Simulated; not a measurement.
# AlCO (quartet): PBE, revPBE, r2SCAN, PBE0, B3LYP, BHLYP over vertical spin and charge gaps and displaced geometries, cc-pVDZ, part 2 of 3

Gaussian basis; cc-pVDZ, all electrons in the functionals. Earlier steps stand in the parts before.

## (17) r2SCAN, displaced geometry v1

in.yaml

```yaml
crystal:
  periodic: [false, false, false]
  atoms:
    - {symbol: C, position_ang: [-0.015433, -0.009008, 1.815940]}
    - {symbol: Al, position_ang: [-0.016266, -0.025151, -0.087813]}
    - {symbol: O, position_ang: [0.031698, 0.034159, -1.728127]}
basis:
  gaussian: {orbitals: cc-pVDZ}
magnetization: {spin_polarized: true, initial_magnetization: 3}
hamiltonian: {xc: {name: r2SCAN}}
```

Run with:

```sh
$ dft run in.yaml --threads 1 --pin off --events-out ev --progress --plain --max-ram 2393MiB
```

The log of the run (excerpt; [...] marks lines left out):

```text
Functional definition: r2SCAN
  name "r2SCAN"
  cite "Furness, Kaplan, Ning, Perdew & Sun, J. Phys. Chem. Lett. 11, 8208 (2020) doi:10.1021/acs.jpclett.0c02405"
  cite "Furness, Kaplan, Ning, Perdew & Sun, J. Phys. Chem. Lett. 11, 9248 (2020) doi:10.1021/acs.jpclett.0c03077"
  parent r2scan
[...]
568 factors; their error is unknown
[...]
mean field -9672.84124381 eV, -355.4703592226 hartree, gradient 2.2e-5 eV, S^2 3.770169; 6 other end points of the search recorded, 0 dependent functions left out
reference -9672.84125757 eV, -355.4703597284 hartree; 15, 12 occupied and 31, 34 virtual orbitals, 568 factors
Total energy: -9672.84125757 eV, -355.4703597284 hartree
```

Wall time 15 s (1 thread of Intel Xeon at 2.50GHz, shared host).

From the report: ⟨S²⟩ of the determinant 3.770 (pure quartet: 3.75).

From charge 0, quartet: -0.7 kcal/mol.

## (18) r2SCAN, displaced geometry v2

in.yaml

```yaml
crystal:
  periodic: [false, false, false]
  atoms:
    - {symbol: C, position_ang: [0.084376, 0.005225, 1.789298]}
    - {symbol: Al, position_ang: [-0.080498, 0.013599, -0.091709]}
    - {symbol: O, position_ang: [-0.003878, -0.018825, -1.697589]}
basis:
  gaussian: {orbitals: cc-pVDZ}
magnetization: {spin_polarized: true, initial_magnetization: 3}
hamiltonian: {xc: {name: r2SCAN}}
```

Same command.

The log of the run (excerpt; [...] marks lines left out):

```text
Functional definition: r2SCAN
  name "r2SCAN"
  cite "Furness, Kaplan, Ning, Perdew & Sun, J. Phys. Chem. Lett. 11, 8208 (2020) doi:10.1021/acs.jpclett.0c02405"
  cite "Furness, Kaplan, Ning, Perdew & Sun, J. Phys. Chem. Lett. 11, 9248 (2020) doi:10.1021/acs.jpclett.0c03077"
  parent r2scan
[...]
568 factors; their error is unknown
[...]
mean field -9672.81157004 eV, -355.4692687319 hartree, gradient 1.7e-5 eV, S^2 3.767736; 4 other end points of the search recorded, 0 dependent functions left out
reference -9672.81158396 eV, -355.4692692433 hartree; 15, 12 occupied and 31, 34 virtual orbitals, 568 factors
Total energy: -9672.81158396 eV, -355.4692692433 hartree
```

Wall time 14 s (1 thread of Intel Xeon at 2.50GHz, shared host).

From the report: ⟨S²⟩ of the determinant 3.768 (pure quartet: 3.75).

From charge 0, quartet: 0.0 kcal/mol.

## (19) PBE0, charge 0, quartet

in.yaml

```yaml
crystal:
  periodic: [false, false, false]
  atoms:
    - {symbol: C, position_ang: [0.000000, 0.000000, 1.794300]}
    - {symbol: Al, position_ang: [0.000000, 0.000000, -0.098300]}
    - {symbol: O, position_ang: [0.000000, 0.000000, -1.696000]}
basis:
  gaussian: {orbitals: cc-pVDZ}
magnetization: {spin_polarized: true, initial_magnetization: 3}
hamiltonian: {xc: {name: PBE0}}
output: {orbitals: {seedname: orbitals}}
```

Same command.

The log of the run (excerpt; [...] marks lines left out):

```text
Functional definition: PBE0
  name "PBE0"
  cite "Adamo & Barone, J. Chem. Phys. 110, 6158 (1999) doi:10.1063/1.478522"
  cite "Perdew, Burke & Ernzerhof, Phys. Rev. Lett. 77, 3865 (1996) doi:10.1103/PhysRevLett.77.3865"
  parent pbe
[...]
442 factors; integrals over basis functions are off by at most 5.8e-4 eV
[...]
mean field -9668.18855853 eV, -355.2993761922 hartree, gradient 3.9e-5 eV, S^2 3.761836; 1 other end points of the search recorded, 0 dependent functions left out
reference -9668.18858427 eV, -355.2993771384 hartree; 15, 12 occupied and 31, 34 virtual orbitals, 442 factors
Total energy: -9668.18858427 eV, -355.2993771384 hartree
```

Run time: 3 s. Hardware: 1 thread of Intel Xeon at 2.50GHz, shared host.

From the report: ⟨S²⟩ of the determinant 3.762 (pure quartet: 3.75).

## (20) PBE0, charge 0, doublet

Edit in.yaml of step 19 so:

```diff
@@ -8,4 +8,4 @@
   gaussian: {orbitals: cc-pVDZ}
-magnetization: {spin_polarized: true, initial_magnetization: 3}
+magnetization: {spin_polarized: true, initial_magnetization: 1}
 hamiltonian: {xc: {name: PBE0}}
-output: {orbitals: {seedname: orbitals}}
+output: {forces: true, orbitals: {seedname: orbitals}}
```

Launched as before.

The log of the run (excerpt; [...] marks lines left out):

```text
Functional definition: PBE0
  name "PBE0"
  cite "Adamo & Barone, J. Chem. Phys. 110, 6158 (1999) doi:10.1063/1.478522"
  cite "Perdew, Burke & Ernzerhof, Phys. Rev. Lett. 77, 3865 (1996) doi:10.1103/PhysRevLett.77.3865"
  parent pbe
[...]
442 factors; integrals over basis functions are off by at most 5.8e-4 eV
[...]
mean field -9667.68444689 eV, -355.2808504312 hartree, gradient 2.8e-5 eV, S^2 1.515197; 8 other end points of the search recorded, 0 dependent functions left out
[...]
WARN: the results are in doubt because the forces break the atoms' symmetry
Total energy: -9667.68447188 eV, -355.2808513496 hartree
Atom 0 at     0.000000     0.000000     1.794300 Å, force     0.000000     0.011746     1.441243 eV/Å
Atom 1 at     0.000000     0.000000    -0.098300 Å, force    -0.000000    -0.025661     0.064849 eV/Å
Atom 2 at     0.000000     0.000000    -1.696000 Å, force     0.000000     0.013915    -1.506092 eV/Å
Dipole moment:     0.000000    -0.000153     0.687636 e Å
In doubt: the forces break the atoms' symmetry
```

Wall time 12 s (1 thread of Intel Xeon at 2.50GHz, shared host).

From the report: ⟨S²⟩ of the determinant 1.515 (pure doublet: 0.75). The determinant is far from a pure spin state, so its energy mixes those of several spin states (harmless only where they are near-degenerate, as at dissociation). Mind the lines of doubt at the end of the log.

From charge 0, quartet: +11.6 kcal/mol.

## (21) PBE0, charge 0, sextet

Edit in.yaml of step 20 so:

```diff
@@ -8,3 +8,3 @@
   gaussian: {orbitals: cc-pVDZ}
-magnetization: {spin_polarized: true, initial_magnetization: 1}
+magnetization: {spin_polarized: true, initial_magnetization: 5}
 hamiltonian: {xc: {name: PBE0}}
```

The command is unchanged.

The log of the run:

```text
Functional definition: PBE0
  name "PBE0"
  cite "Adamo & Barone, J. Chem. Phys. 110, 6158 (1999) doi:10.1063/1.478522"
  cite "Perdew, Burke & Ernzerhof, Phys. Rev. Lett. 77, 3865 (1996) doi:10.1103/PhysRevLett.77.3865"
  parent pbe
  parameter a = 0.25
  parameter kappa = 0.804
  parameter beta = 0.06672455060314922
  exchange = (1 - a)*pbe_x(kappa = kappa, mu = beta*pi^2/3) + a*exact_x
  correlation = pbe_c(beta = beta)
442 factors; integrals over basis functions are off by at most 5.8e-4 eV
mean field evaluation 1: about -9662.4613 eV, gradient 2.1e1 eV
mean field evaluation 2: about -9660.8845 eV, gradient 2.9e1 eV
mean field evaluation 4: about -9664.5842 eV, gradient 1.3e0 eV
mean field evaluation 8: about -9664.6466 eV, gradient 1.7e-2 eV
mean field evaluation 16: about -9664.6466 eV, gradient 2.2e-5 eV
mean field -9664.64663716 eV, -355.1692129828 hartree, gradient 2.2e-5 eV, S^2 8.753416; 1 other end points of the search recorded, 0 dependent functions left out
the calculation of the forces begins
reference -9664.64666493 eV, -355.1692140035 hartree; 16, 11 occupied and 30, 35 virtual orbitals, 442 factors
Total energy: -9664.64666493 eV, -355.1692140035 hartree
Atom 0 at     0.000000     0.000000     1.794300 Å, force     0.000000    -0.000000     1.209686 eV/Å
Atom 1 at     0.000000     0.000000    -0.098300 Å, force    -0.000000     0.000000     6.065103 eV/Å
Atom 2 at     0.000000     0.000000    -1.696000 Å, force     0.000000     0.000000    -7.274790 eV/Å
Dipole moment:     0.000000     0.000000     0.153302 e Å
```

Wall time 3.5 s (1 thread of Intel Xeon at 2.50GHz, shared host).

From the report: ⟨S²⟩ of the determinant 8.753 (pure sextet: 8.75).

From charge 0, quartet: +81.7 kcal/mol.

## (22) PBE0, charge 1, triplet

Edit in.yaml of step 21 so:

```diff
@@ -8,4 +8,5 @@
   gaussian: {orbitals: cc-pVDZ}
-magnetization: {spin_polarized: true, initial_magnetization: 5}
+total_charge: 1
+magnetization: {spin_polarized: true, initial_magnetization: 2}
 hamiltonian: {xc: {name: PBE0}}
-output: {forces: true, orbitals: {seedname: orbitals}}
+output: {orbitals: {seedname: orbitals}}
```

The command is unchanged.

The log of the run (excerpt; [...] marks lines left out):

```text
Functional definition: PBE0
  name "PBE0"
  cite "Adamo & Barone, J. Chem. Phys. 110, 6158 (1999) doi:10.1063/1.478522"
  cite "Perdew, Burke & Ernzerhof, Phys. Rev. Lett. 77, 3865 (1996) doi:10.1103/PhysRevLett.77.3865"
  parent pbe
[...]
442 factors; integrals over basis functions are off by at most 5.8e-4 eV
[...]
mean field -9658.22635430 eV, -354.9332719397 hartree, gradient 2.0e-5 eV, S^2 2.939757; 7 other end points of the search recorded, 0 dependent functions left out
reference -9658.22638345 eV, -354.9332730108 hartree; 14, 12 occupied and 32, 34 virtual orbitals, 442 factors
Total energy: -9658.22638345 eV, -354.9332730108 hartree
```

Wall time 15 s (1 thread of Intel Xeon at 2.50GHz, shared host).

From the report: ⟨S²⟩ of the determinant 2.940 (pure triplet: 2.00). The determinant is far from a pure spin state, so its energy mixes those of several spin states (harmless only where they are near-degenerate, as at dissociation).

From charge 0, quartet: +229.7 kcal/mol.

Orbitals, density, ELF and potential are computed afterwards from the orbital file.

Frontier orbitals at PBE0/cc-pVDZ (alpha spin), with the share of their density that lies nearest to each atom:

```tsv
orbital	energy (eV)	lies on
HOMO-1	-14.97	C1 88 %; Al2 9 %
HOMO	-14.95	C1 81 %; Al2 15 %
LUMO	-12.26	O3 80 %; Al2 12 %; C1 8 %
```

ELF in a plane through or near 3 of the atoms.

Ten even steps from ' ' (0.00) to '@' (0.87):
```
                                                        
                                                        
                              ..........                
                            ..------::::::..            
                            ::======------::..          
            ........::::....::++##********==--..        
          ::--====--====..  ..==%%%%%%%%%%##++::        
        ::==**%%##**##==      ..@@@@@@%%%%%%**==..      
      ..--**@@@@**##%%====%%**..%%@@**--++@@##++::      
      ..==##@@@@..--@@--##%%@@::##@@..**--%%%%++::      
      ..==##@@@@::--@@--####%%::##@@..%%--%%%%++::      
      ..--**@@@@**##%%====%%##..%%@@**::==@@##++::      
        ::==**####**##==  ......%%@@@@%%%%%%**==..      
          ::--====--====..  ..==%%%%%%%%%%##++::        
            ........::::....::++##********==--..        
                            ::======------::..          
                            ..------::::::..            
                              ..........                
                                                        
                                                        
```
The map spans 8.8 Å across and 5.2 Å up, centred on the molecule. Atoms in the plane (x, y in Å): C1 (1.8, 0.0), Al2 (-0.1, 0.0), O3 (-1.7, 0.0).

log10 of the density (e/Å³) in the same plane.

Ten even steps from '0' (-4.0) to '9' (1.7):
```
0000000000000111111110000000
0000000001111122222221100000
0000001122222223333322211000
0000012233333333333333221000
0000122333333344444443322000
0001234444444444555554332100
0002344555555555556655433100
0002345676666665666665543210
0013456787767886667776543210
0013456888778997677886543210
0013456898779997677986543210
0013456787767886667776543210
0002345677666665666665543210
0002344555555555556655433100
0001234444444444555554332100
0000122333333344444443322000
0000012333333333333333221000
0000001122222223333322211000
0000000000111122222221100000
0000000000000011111110000000
```
The map spans 8.8 Å across and 5.2 Å up, centred on the molecule. Atoms in the plane (x, y in Å): C1 (1.8, 0.0), Al2 (-0.1, 0.0), O3 (-1.7, 0.0).

On the surface of density 0.002 e/bohr³ the electrostatic potential runs from 3.38 V near O3 to 10.21 V near Al2.

The spin density lies nearest to C1 65 %; O3 24 % (beta excess); Al2 11 %.

## (23) PBE0, charge 1, quintet

Edit in.yaml of step 22 so:

```diff
@@ -9,4 +9,4 @@
 total_charge: 1
-magnetization: {spin_polarized: true, initial_magnetization: 2}
+magnetization: {spin_polarized: true, initial_magnetization: 4}
 hamiltonian: {xc: {name: PBE0}}
-output: {orbitals: {seedname: orbitals}}
+output: {forces: true, orbitals: {seedname: orbitals}}
```

The command is unchanged.

The log of the run:

```text
Functional definition: PBE0
  name "PBE0"
  cite "Adamo & Barone, J. Chem. Phys. 110, 6158 (1999) doi:10.1063/1.478522"
  cite "Perdew, Burke & Ernzerhof, Phys. Rev. Lett. 77, 3865 (1996) doi:10.1103/PhysRevLett.77.3865"
  parent pbe
  parameter a = 0.25
  parameter kappa = 0.804
  parameter beta = 0.06672455060314922
  exchange = (1 - a)*pbe_x(kappa = kappa, mu = beta*pi^2/3) + a*exact_x
  correlation = pbe_c(beta = beta)
442 factors; integrals over basis functions are off by at most 5.8e-4 eV
mean field evaluation 1: about -9650.2605 eV, gradient 4.3e1 eV
mean field evaluation 2: about -9622.2677 eV, gradient 8.7e1 eV
mean field evaluation 4: about -9657.8526 eV, gradient 6.1e0 eV
mean field evaluation 8: about -9658.1693 eV, gradient 1.1e-1 eV
mean field evaluation 16: about -9658.1696 eV, gradient 2.6e-5 eV
mean field -9658.16957464 eV, -354.9311853255 hartree, gradient 2.8e-5 eV, S^2 6.003913; 1 other end points of the search recorded, 0 dependent functions left out
the calculation of the forces begins
reference -9658.16960356 eV, -354.9311863884 hartree; 15, 11 occupied and 31, 35 virtual orbitals, 442 factors
Total energy: -9658.16960356 eV, -354.9311863884 hartree
Atom 0 at     0.000000     0.000000     1.794300 Å, force     0.000000    -0.000000    -0.529451 eV/Å
Atom 1 at     0.000000     0.000000    -0.098300 Å, force    -0.000000     0.000000     6.425774 eV/Å
Atom 2 at     0.000000     0.000000    -1.696000 Å, force     0.000000    -0.000000    -5.896323 eV/Å
Dipole moment:     0.000000     0.000000     0.405173 e Å
```

Run time: 3.3 s. Hardware: 1 thread of Intel Xeon at 2.50GHz, shared host.

From the report: ⟨S²⟩ of the determinant 6.004 (pure quintet: 6.00).

From charge 0, quartet: +231.0 kcal/mol.

## (24) PBE0, displaced geometry v1

in.yaml

```yaml
crystal:
  periodic: [false, false, false]
  atoms:
    - {symbol: C, position_ang: [-0.015433, -0.009008, 1.815940]}
    - {symbol: Al, position_ang: [-0.016266, -0.025151, -0.087813]}
    - {symbol: O, position_ang: [0.031698, 0.034159, -1.728127]}
basis:
  gaussian: {orbitals: cc-pVDZ}
magnetization: {spin_polarized: true, initial_magnetization: 3}
hamiltonian: {xc: {name: PBE0}}
output: {orbitals: {seedname: orbitals}}
```

Launched as before.

The log of the run (excerpt; [...] marks lines left out):

```text
Functional definition: PBE0
  name "PBE0"
  cite "Adamo & Barone, J. Chem. Phys. 110, 6158 (1999) doi:10.1063/1.478522"
  cite "Perdew, Burke & Ernzerhof, Phys. Rev. Lett. 77, 3865 (1996) doi:10.1103/PhysRevLett.77.3865"
  parent pbe
[...]
442 factors; integrals over basis functions are off by at most 5.8e-4 eV
[...]
mean field -9668.20806246 eV, -355.3000929488 hartree, gradient 6.3e-5 eV, S^2 3.765593; 2 other end points of the search recorded, 0 dependent functions left out
reference -9668.20808787 eV, -355.3000938822 hartree; 15, 12 occupied and 31, 34 virtual orbitals, 442 factors
Total energy: -9668.20808787 eV, -355.3000938822 hartree
```

It took 3.5 s on 1 thread of Intel Xeon at 2.50GHz, shared host.

From the report: ⟨S²⟩ of the determinant 3.766 (pure quartet: 3.75).

From charge 0, quartet: -0.4 kcal/mol.

## (25) PBE0, displaced geometry v2

in.yaml

```yaml
crystal:
  periodic: [false, false, false]
  atoms:
    - {symbol: C, position_ang: [0.084376, 0.005225, 1.789298]}
    - {symbol: Al, position_ang: [-0.080498, 0.013599, -0.091709]}
    - {symbol: O, position_ang: [-0.003878, -0.018825, -1.697589]}
basis:
  gaussian: {orbitals: cc-pVDZ}
magnetization: {spin_polarized: true, initial_magnetization: 3}
hamiltonian: {xc: {name: PBE0}}
output: {orbitals: {seedname: orbitals}}
```

Same command.

The log of the run (excerpt; [...] marks lines left out):

```text
Functional definition: PBE0
  name "PBE0"
  cite "Adamo & Barone, J. Chem. Phys. 110, 6158 (1999) doi:10.1063/1.478522"
  cite "Perdew, Burke & Ernzerhof, Phys. Rev. Lett. 77, 3865 (1996) doi:10.1103/PhysRevLett.77.3865"
  parent pbe
[...]
442 factors; integrals over basis functions are off by at most 5.8e-4 eV
[...]
mean field -9668.18621332 eV, -355.2992900076 hartree, gradient 8.1e-5 eV, S^2 3.763414; 4 other end points of the search recorded, 0 dependent functions left out
reference -9668.18623874 eV, -355.2992909417 hartree; 15, 12 occupied and 31, 34 virtual orbitals, 442 factors
Total energy: -9668.18623874 eV, -355.2992909417 hartree
```

It took 3.9 s on 1 thread of Intel Xeon at 2.50GHz, shared host.

From the report: ⟨S²⟩ of the determinant 3.763 (pure quartet: 3.75).

From charge 0, quartet: +0.1 kcal/mol.

## (26) B3LYP, charge 0, quartet

in.yaml

```yaml
crystal:
  periodic: [false, false, false]
  atoms:
    - {symbol: C, position_ang: [0.000000, 0.000000, 1.794300]}
    - {symbol: Al, position_ang: [0.000000, 0.000000, -0.098300]}
    - {symbol: O, position_ang: [0.000000, 0.000000, -1.696000]}
basis:
  gaussian: {orbitals: cc-pVDZ}
magnetization: {spin_polarized: true, initial_magnetization: 3}
hamiltonian: {xc: {name: B3LYP}}
```

Same command.

The log of the run (excerpt; [...] marks lines left out):

```text
Functional definition: B3LYP
  name "B3LYP"
  cite "Stephens, Devlin, Chabalowski & Frisch, J. Phys. Chem. 98, 11623 (1994) doi:10.1021/j100096a001"
  cite "Becke, Phys. Rev. A 38, 3098 (1988) doi:10.1103/PhysRevA.38.3098"
  cite "Lee, Yang & Parr, Phys. Rev. B 37, 785 (1988) doi:10.1103/PhysRevB.37.785"
  cite "Vosko, Wilk & Nusair, Can. J. Phys. 58, 1200 (1980) doi:10.1139/p80-159"
[...]
442 factors; integrals over basis functions are off by at most 5.8e-4 eV
[...]
mean field -9675.29476618 eV, -355.5605245067 hartree, gradient 7.4e-5 eV, S^2 3.763988; 1 other end points of the search recorded, 0 dependent functions left out
reference -9675.29496180 eV, -355.5605316956 hartree; 15, 12 occupied and 31, 34 virtual orbitals, 442 factors
Total energy: -9675.29496180 eV, -355.5605316956 hartree
```

Wall time 3 s (1 thread of Intel Xeon at 2.50GHz, shared host).

From the report: ⟨S²⟩ of the determinant 3.764 (pure quartet: 3.75).

## (27) B3LYP, charge 0, doublet

Edit in.yaml of step 26 so:

```diff
@@ -8,3 +8,3 @@
   gaussian: {orbitals: cc-pVDZ}
-magnetization: {spin_polarized: true, initial_magnetization: 3}
+magnetization: {spin_polarized: true, initial_magnetization: 1}
 hamiltonian: {xc: {name: B3LYP}}
```

Launched as before.

The log of the run (excerpt; [...] marks lines left out):

```text
Functional definition: B3LYP
  name "B3LYP"
  cite "Stephens, Devlin, Chabalowski & Frisch, J. Phys. Chem. 98, 11623 (1994) doi:10.1021/j100096a001"
  cite "Becke, Phys. Rev. A 38, 3098 (1988) doi:10.1103/PhysRevA.38.3098"
  cite "Lee, Yang & Parr, Phys. Rev. B 37, 785 (1988) doi:10.1103/PhysRevB.37.785"
  cite "Vosko, Wilk & Nusair, Can. J. Phys. 58, 1200 (1980) doi:10.1139/p80-159"
[...]
442 factors; integrals over basis functions are off by at most 5.8e-4 eV
[...]
mean field -9674.95426123 eV, -355.5480111806 hartree, gradient 2.1e-5 eV, S^2 1.444198; 7 other end points of the search recorded, 0 dependent functions left out
reference -9674.95445393 eV, -355.5480182622 hartree; 14, 13 occupied and 32, 33 virtual orbitals, 442 factors
Total energy: -9674.95445393 eV, -355.5480182622 hartree
```

Wall time 9.5 s (1 thread of Intel Xeon at 2.50GHz, shared host).

From the report: ⟨S²⟩ of the determinant 1.444 (pure doublet: 0.75). The determinant is far from a pure spin state, so its energy mixes those of several spin states (harmless only where they are near-degenerate, as at dissociation).

From charge 0, quartet: +7.9 kcal/mol.

## (28) B3LYP, charge 0, sextet

Edit in.yaml of step 27 so:

```diff
@@ -8,3 +8,3 @@
   gaussian: {orbitals: cc-pVDZ}
-magnetization: {spin_polarized: true, initial_magnetization: 1}
+magnetization: {spin_polarized: true, initial_magnetization: 5}
 hamiltonian: {xc: {name: B3LYP}}
```

Launched as before.

The log of the run (excerpt; [...] marks lines left out):

```text
Functional definition: B3LYP
  name "B3LYP"
  cite "Stephens, Devlin, Chabalowski & Frisch, J. Phys. Chem. 98, 11623 (1994) doi:10.1021/j100096a001"
  cite "Becke, Phys. Rev. A 38, 3098 (1988) doi:10.1103/PhysRevA.38.3098"
  cite "Lee, Yang & Parr, Phys. Rev. B 37, 785 (1988) doi:10.1103/PhysRevB.37.785"
  cite "Vosko, Wilk & Nusair, Can. J. Phys. 58, 1200 (1980) doi:10.1139/p80-159"
[...]
442 factors; integrals over basis functions are off by at most 5.8e-4 eV
[...]
mean field -9671.55061176 eV, -355.4229293698 hartree, gradient 6.3e-5 eV, S^2 8.753848; 1 other end points of the search recorded, 0 dependent functions left out
reference -9671.55081163 eV, -355.4229367147 hartree; 16, 11 occupied and 30, 35 virtual orbitals, 442 factors
Total energy: -9671.55081163 eV, -355.4229367147 hartree
```

Wall time 2.9 s (1 thread of Intel Xeon at 2.50GHz, shared host).

From the report: ⟨S²⟩ of the determinant 8.754 (pure sextet: 8.75).

From charge 0, quartet: +86.3 kcal/mol.

## (29) B3LYP, charge 1, triplet

Edit in.yaml of step 28 so:

```diff
@@ -8,3 +8,4 @@
   gaussian: {orbitals: cc-pVDZ}
-magnetization: {spin_polarized: true, initial_magnetization: 5}
+total_charge: 1
+magnetization: {spin_polarized: true, initial_magnetization: 2}
 hamiltonian: {xc: {name: B3LYP}}
```

The command is unchanged.

The log of the run (excerpt; [...] marks lines left out):

```text
Functional definition: B3LYP
  name "B3LYP"
  cite "Stephens, Devlin, Chabalowski & Frisch, J. Phys. Chem. 98, 11623 (1994) doi:10.1021/j100096a001"
  cite "Becke, Phys. Rev. A 38, 3098 (1988) doi:10.1103/PhysRevA.38.3098"
  cite "Lee, Yang & Parr, Phys. Rev. B 37, 785 (1988) doi:10.1103/PhysRevB.37.785"
  cite "Vosko, Wilk & Nusair, Can. J. Phys. 58, 1200 (1980) doi:10.1139/p80-159"
[...]
442 factors; integrals over basis functions are off by at most 5.8e-4 eV
[...]
mean field -9665.21799378 eV, -355.1902099512 hartree, gradient 4.0e-5 eV, S^2 2.871185; 6 other end points of the search recorded, 0 dependent functions left out
reference -9665.21819837 eV, -355.1902174698 hartree; 14, 12 occupied and 32, 34 virtual orbitals, 442 factors
Total energy: -9665.21819837 eV, -355.1902174698 hartree
```

Run time: 13 s. Hardware: 1 thread of Intel Xeon at 2.50GHz, shared host.

From the report: ⟨S²⟩ of the determinant 2.871 (pure triplet: 2.00). The determinant is far from a pure spin state, so its energy mixes those of several spin states (harmless only where they are near-degenerate, as at dissociation).

From charge 0, quartet: +232.4 kcal/mol.

(Part 2 of 3 ends here.)
